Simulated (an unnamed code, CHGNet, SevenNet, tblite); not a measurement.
Wurtzite AlN: properties by level of theory

Reference values: lattice constant a 3.111 Å (measured, low temperature, extrapolated to low temperature; as tabulated in arXiv:1206.3780); lattice parameter c 4.979 Å (measured, low temperature, extrapolated to low temperature; as tabulated in arXiv:1206.3780).

```
level (code)              lattice parameter a (Å)  lattice parameter c (Å)
------------------------  -----------------------  -----------------------
GFN1-xTB (tblite)                           3.316                    5.446
CHGNet-r²SCAN (CHGNet)                      3.106                    4.974
SevenNet-l3i5 (SevenNet)               (withheld)                    5.011
PBE-D3(BJ) (unnamed code)                    (withheld)                    4.979
r²SCAN (unnamed code)                             3.107                    4.978
PBE0 (unnamed code)                               3.105                    4.968
```

Q: Complete the blanks.

A: 
- SevenNet-l3i5 (SevenNet), lattice parameter a (Å): 3.130
- PBE-D3(BJ) (unnamed code), lattice parameter a (Å): 3.109

Differences from the reference values (errors of the level alone only where the reference is corrected to a static lattice):

| level | lattice constant a (%) | lattice parameter c (%) |
|---|---|---|
| GFN1-xTB | +6.59 | +9.38 |
| CHGNet-r²SCAN | -0.16 | -0.10 |
| SevenNet-l3i5 | +0.61 | +0.64 |
| PBE-D3(BJ) | -0.06 | 0.00 |
| r²SCAN | -0.13 | -0.02 |
| PBE0 | -0.19 | -0.22 |

Nearest: lattice constant a, not ranked (one source); lattice parameter c, not ranked (one source).

Machine-learned potentials (CHGNet-r²SCAN, SevenNet-l3i5) are trained on DFT data, which may include these solids.

Caveats: the method was fitted mainly to molecules (GFN1-xTB); the run uses a supercell at the zone centre in place of a k mesh (GFN1-xTB); this level closes the gap of the solid (GFN1-xTB). The unnamed code's density-functional and Hartree–Fock values are scalar-relativistic unless marked +SOC, with PAW data made under PBE.

Differences are worked out from the printed values.
